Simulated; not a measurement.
CsPbBr$_{3}$ (cubic perovskite): measured values beside static-lattice DFT from the program (plane waves, PAW), each functional on its own relaxed cell.

Basis and source of the measured values:
- a, V: high temperature; as given in Roberto L. Moreira, Anderson Dias, Journal of Physics and Chemistry of Solids (2007), arXiv:cond-mat/0703451

| quantity | measured | r²SCAN |
|---|---|---|
| a (Å) | 5.874 | 5.934 |
| V (Å³/atom) | 40.53 | 41.79 |

Where the basis is not the static lattice, differences also hold thermal and zero-point effects, which the calculations leave out.

Not the usual ambient phase: CsPbBr3, cubic perovskite. The cell was relaxed under the symmetry of its start. Scalar-relativistic: spin–orbit coupling is off unless named, which matters more the heavier the elements.

Potentials: the later of the program's two PAW sets.

The program is a plane-wave DFT code.
